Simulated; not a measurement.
With plane-wave PAW PBE, BaTe in the rock salt structure (Fm-3m) relaxes to a = 7.065 Å. Ba has 6 nearest neighbours from 3.53 Å (octahedral); Te has 6 nearest neighbours from 3.53 Å (octahedral). Against the elements it lies at -1820 meV/atom, with no fitted shifts.

The Kohn–Sham gap is 1.66 eV (indirect). The valence maximum lies at Γ and the conduction minimum at X (3 equivalent valleys). HSE06 on the same cell gives 2.35 eV. Gap from PBE with spin–orbit coupling: 1.39 eV. Electrons at the band edge weigh 0.28, 0.28, 1.3 mₑ (principal values).

The bulk modulus is 28.6 GPa. The relaxed-ion elastic constants in GPa are C11 = 66.8, C12 = 9.6, C44 = 11.3. The elastic constants imply a Debye temperature near 170 K. Perturbation theory gives ε∞ = 5.90. Letting the ions move raises it to ε0 = 13.1. Born charges are Ba +2.58, Te -2.58 e. Without the LO–TO term the highest mode at Γ lies at 88 cm^-1. Bader charges are Ba +1.36, Te -1.36 e.

Measured, for comparison: gap (eV) 3.08 [optical gap; below room temperature; 113 K; as given in M J Lucero, T M Henderson, G E Scuseria, Journal of Physics Condensed Matter (2012), arXiv:1111.4515] against 1.66 (1.39 with spin–orbit coupling); HSE06 2.35; a (Å) 7.007 [room temperature; as given in M J Lucero, T M Henderson, G E Scuseria, Journal of Physics Condensed Matter (2012), arXiv:1111.4515] against 7.065. The calculation is for a static lattice.

The PBE relaxation kept the symmetry of its start; of distortions, only those at the zone centre were tested. The references are the lowest solids computed at this level, not always the standard phases. Spin–orbit coupling is left out wherever it is not named.

Potentials: the later of the program's two PAW sets.
